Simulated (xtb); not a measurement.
xtb input (GFN1-xTB):

```bash
xtb mol.xyz --gfn 1 --sp --chrg -1 --uhf 0
```
mol.xyz:
```
4

C      0.01969800    -0.00797679     0.73352803
Cl    -0.01247615     1.72980929    -0.06722393
Cl     1.49955960    -0.85425955    -0.13592839
Cl    -1.49403568    -0.87273440    -0.05573993
```

Output:

```
           -------------------------------------------------
          |                Calculation Setup                |
           -------------------------------------------------

           -------------------------------------------------
          |                 G F N 1 - x T B                 |
           -------------------------------------------------

        Reference                      10.1021/acs.jctc.7b00118
      * Hamiltonian:
        H0-scaling (s, p, d)           1.850000    2.250000    2.000000
        zeta-weighting                 0.000000
      * Dispersion:
        s8                             2.400000
        a1                             0.630000
        a2                             5.000000
        s9                             0.000000
      * Repulsion:
        kExp                           1.500000
        rExp                           1.000000
      * Coulomb:
        alpha                          2.000000
        third order                    atomic
        anisotropic                    false
      * Halogen bond correction:
        rad-scale                      1.300000
        damping                        0.440000

          ...................................................
          :                      SETUP                      :
          :.................................................:
          :  # basis functions                  34          :
          :  # atomic orbitals                  31          :
          :  # shells                           11          :
          :  # electrons                        26          :
          :  # halogen bonds                     0          :
          :  max. iterations                   250          :
          :  Hamiltonian                  GFN1-xTB          :
          :  restarted?                      false          :
          :  GBSA solvation                  false          :
          :  PC potential                    false          :
          :  electronic temp.          300.0000000     K    :
          :  accuracy                    1.0000000          :
          :  -> integral cutoff          0.2500000E+02      :
          :  -> integral neglect         0.1000000E-07      :
          :  -> SCF convergence          0.1000000E-05 Eh   :
          :  -> wf. convergence          0.2000000E-04 e    :
          :  Broyden damping             0.4000000          :
          :  net charge                         -1          :
          :  unpaired electrons                  0          :
          ...................................................

 iter      E             dE          RMSdq      gap      omega  full diag
   1    -15.0238362 -0.150238E+02  0.420E+00    4.06       0.0  T
   2    -15.0604883 -0.366521E-01  0.243E+00    4.35       1.0  T
   3    -15.0606365 -0.148222E-03  0.145E+00    4.33       1.0  T
   4    -15.0606323  0.419283E-05  0.630E-02    4.32       1.0  T
   5    -15.0606412 -0.888656E-05  0.482E-03    4.32      10.4  T
   6    -15.0606411  0.140259E-06  0.101E-02    4.32       5.0  T
   7    -15.0606413 -0.251470E-06  0.567E-06    4.32    8818.3  T
   8    -15.0606413 -0.976996E-13  0.228E-06    4.32   21972.9  T

   *** convergence criteria satisfied after 8 iterations ***

         #    Occupation            Energy/Eh            Energy/eV
      -------------------------------------------------------------
         1        2.0000           -0.7014176             -19.0865
       ...           ...                  ...                  ...
         7        2.0000           -0.3219856              -8.7617
         8        2.0000           -0.3001184              -8.1666
         9        2.0000           -0.3001184              -8.1666
        10        2.0000           -0.2801439              -7.6231
        11        2.0000           -0.2801439              -7.6231
        12        2.0000           -0.2796983              -7.6110
        13        2.0000           -0.2097128              -5.7066 (HOMO)
        14                         -0.0510400              -1.3889 (LUMO)
        15                         -0.0344030              -0.9362
        16                         -0.0344030              -0.9362
        17                          0.1634168               4.4468
        18                          0.1636705               4.4537
       ...                                ...                  ...
        31                          0.3342005               9.0941
      -------------------------------------------------------------
                  HL-Gap            0.1586728 Eh            4.3177 eV
             Fermi-level           -0.1303764 Eh           -3.5477 eV

 SCC (total)                   0 d,  0 h,  0 min,  0.006 sec
 SCC setup                      ...        0 min,  0.000 sec (  2.283%)
 Dispersion                     ...        0 min,  0.000 sec (  0.986%)
 classical contributions        ...        0 min,  0.000 sec (  0.407%)
 integral evaluation            ...        0 min,  0.002 sec ( 26.674%)
 iterations                     ...        0 min,  0.002 sec ( 32.717%)
 molecular gradient             ...        0 min,  0.002 sec ( 34.056%)
 printout                       ...        0 min,  0.000 sec (  2.661%)

         :::::::::::::::::::::::::::::::::::::::::::::::::::::
         ::                     SUMMARY                     ::
         :::::::::::::::::::::::::::::::::::::::::::::::::::::
         :: total energy             -15.056228249105 Eh    ::
         :: gradient norm              0.061834798446 Eh/a0 ::
         :: HOMO-LUMO gap              4.317705767830 eV    ::
         ::.................................................::
         :: SCC energy               -15.060641330757 Eh    ::
         :: -> electrostatic           0.089315726536 Eh    ::
         :: repulsion energy           0.006145791096 Eh    ::
         :: dispersion energy         -0.001732709444 Eh    ::
         :: halogen bond corr.         0.000000000000 Eh    ::
         :: add. restraining           0.000000000000 Eh    ::
         :: total charge              -1.000000000000 e     ::
         :::::::::::::::::::::::::::::::::::::::::::::::::::::

           -------------------------------------------------
          |                Property Printout                |
           -------------------------------------------------

    * Orbital Energies and Occupations

         #    Occupation            Energy/Eh            Energy/eV
      -------------------------------------------------------------
         1        2.0000           -0.7014176             -19.0865
         2        2.0000           -0.6994274             -19.0324
         3        2.0000           -0.6994274             -19.0324
         4        2.0000           -0.4125114             -11.2250
         5        2.0000           -0.3494618              -9.5093
         6        2.0000           -0.3494618              -9.5093
         7        2.0000           -0.3219856              -8.7617
         8        2.0000           -0.3001184              -8.1666
         9        2.0000           -0.3001184              -8.1666
        10        2.0000           -0.2801439              -7.6231
        11        2.0000           -0.2801439              -7.6231
        12        2.0000           -0.2796983              -7.6110
        13        2.0000           -0.2097128              -5.7066 (HOMO)
        14                         -0.0510400              -1.3889 (LUMO)
        15                         -0.0344030              -0.9362
        16                         -0.0344030              -0.9362
        17                          0.1634168               4.4468
        18                          0.1636705               4.4537
Note: The following floating-point exceptions are signalling: IEEE_DENORMAL
normal termination of xtb
        19                          0.1636705               4.4537
        20                          0.1660064               4.5173
        21                          0.1660064               4.5173
        22                          0.1681461               4.5755
        23                          0.1687897               4.5930
        24                          0.1687897               4.5930
       ...                                ...                  ...
        31                          0.3342005               9.0941
      -------------------------------------------------------------
                  HL-Gap            0.1586728 Eh            4.3177 eV
             Fermi-level           -0.1303764 Eh           -3.5477 eV

  Mulliken/CM5 charges         n(s)   n(p)   n(d)
     1C     0.12906  0.12866   1.540  2.331  0.000
     2Cl   -0.37635 -0.37622   1.972  5.399  0.006
     3Cl   -0.37635 -0.37622   1.972  5.399  0.006
     4Cl   -0.37635 -0.37622   1.972  5.399  0.006

Wiberg/Mayer (AO) data.
largest (>0.10) Wiberg bond orders for each atom

 ---------------------------------------------------------------------------
     #   Z sym  total        # sym  WBO       # sym  WBO       # sym  WBO
 ---------------------------------------------------------------------------
     1   6 C    2.639 --     4 Cl   0.880     3 Cl   0.880     2 Cl   0.880
     2  17 Cl   0.923 --     1 C    0.880
     3  17 Cl   0.923 --     1 C    0.880
     4  17 Cl   0.923 --     1 C    0.880
 ---------------------------------------------------------------------------

Topologies differ in total number of bonds
Writing topology from bond orders to xtbtopo.mol

 dipole moment from electron density (au)
     X       Y       Z
  -0.0070   0.0029  -0.2624  total (Debye):    0.667

           -------------------------------------------------
          | TOTAL ENERGY              -15.056228249105 Eh   |
          | GRADIENT NORM               0.061834798446 Eh/α |
          | HOMO-LUMO GAP               4.317705767830 eV   |
           -------------------------------------------------

------------------------------------------------------------------------
------------------------------------------------------------------------
 total:
 SCF:
```
